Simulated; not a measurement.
**Equilibrium lattice constant a of some bcc solids**

Method: PBEsol (PAW). References are measured values corrected to a static lattice or taken at low temperature (these still hold zero-point motion). The table is a random draw of 6 from 13 solids with such references.

Values in Å.

```
solid                     reference  PBEsol  error (%)
------------------------  ---------  ------  ---------
bcc K                         5.212   5.215      +0.06
bcc Rb                        5.576   5.569      -0.13
non-magnetic bcc Cr           2.877   2.815      -2.16
bcc Mo                        3.141   3.130      -0.35
bcc Fe                        2.853   2.788      -2.28
bcc Nb                        3.294       ?          ?
```

Problem. Estimate the withheld PBEsol value.

Solution. The errors of the other rows run from -2.28 % to +0.06 %, with a median of -0.35 %; carried to the reference 3.294 it gives 3.282 Å. The run gives 3.271 Å (-0.70 %); the row was picked among those where that median comes within half of the row's own error. Over these 6 solids the mean error is -0.92 %, the mean absolute error 0.94 % (median 0.52 %), and the worst case bcc Fe at -2.28 %; the value is too low in 5 of 6 cases. Over all 13 the mean error is -0.97 % and the mean absolute error 0.98 % (median 0.55 %).

All these references are brought to a static lattice.

Differences are worked out from the printed values.

Caveats: chromium was run without magnetic moments, while the measured metal has an antiferromagnetic spin-density wave, so part of its error may come from the missing magnetism. The program's density-functional and Hartree–Fock values are scalar-relativistic unless marked +SOC, with PAW data made under PBE.

The program's runs of these crystals have no spin polarisation, but for bcc Fe.

Density-functional runs with spin start from parallel moments for bcc Fe.

Not in this set, of the bcc solids with a reference value in our tables and a result at some level: 3 for a high-temperature or high-pressure phase (bcc Ti, bcc Tl, bcc Zr). These can be a level's worst cases. Values held back for tests aren't counted. Layered and molecular crystals are counted apart. The metals Ce to Yb are counted apart.

References as tabulated in Mejia-Rodriguez and Trickey (2018), arXiv:1807.09216; Csonka et al. (2009), arXiv:0903.4037; Levämäki et al. (2014), arXiv:1402.3671.
